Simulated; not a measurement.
According to plane-wave PAW PBEsol, TiPbO3 in the cubic perovskite structure (Pm-3m) relaxes to a = 3.920 Å. Ti has 6 nearest neighbours from 1.96 Å (octahedral); Pb has 12 nearest neighbours from 2.77 Å (cuboctahedral). Against the elements it lies at -2318 meV/atom, with no fitted shifts.

It is gapped at this level: 1.58 eV (smallest direct gap 1.58 eV). The valence maximum lies at X and the conduction minimum at Γ. HSE06 on the same cell gives 2.71 eV. Gap from PBEsol with spin–orbit coupling: 1.54 eV. The hole mass is 0.22, 0.74, 0.74 mₑ (principal values).

An equation-of-state fit gives a bulk modulus of 191 GPa. The relaxed-ion elastic constants in GPa are C11 = 319, C12 = 127, C44 = 101. The elastic constants imply a Debye temperature near 498 K. Perturbation theory gives ε∞ = 8.59. Born charges are Ti +7.22, Pb +3.90, O -3.70 e. The phonon dispersion is unstable, down to 157i cm⁻¹. Without the LO–TO term the highest mode at Γ lies at 14.53 THz.

Measured, for comparison: a (Å) 3.930 [0 K or low temperature; 0 K; as given in D. I. Bilc, R. Orlando, R. Shaltaf et al., Physical Review B (2008), arXiv:0805.0753] against 3.920. The calculation is for a static lattice.

This is a known high-temperature phase of the composition, computed here at zero pressure and temperature. Symmetry was held in the PBEsol relaxation. The run is not spin-polarised. The references are the lowest solids computed at this level, not always the standard phases (solids in place of the gases). Spin–orbit coupling is left out wherever it is not named.

Potentials: the earlier of the program's two PAW sets. The files were generated under PBE; for other functionals the program regenerates the frozen cores, and for LDA and PBEsol the local potential too.
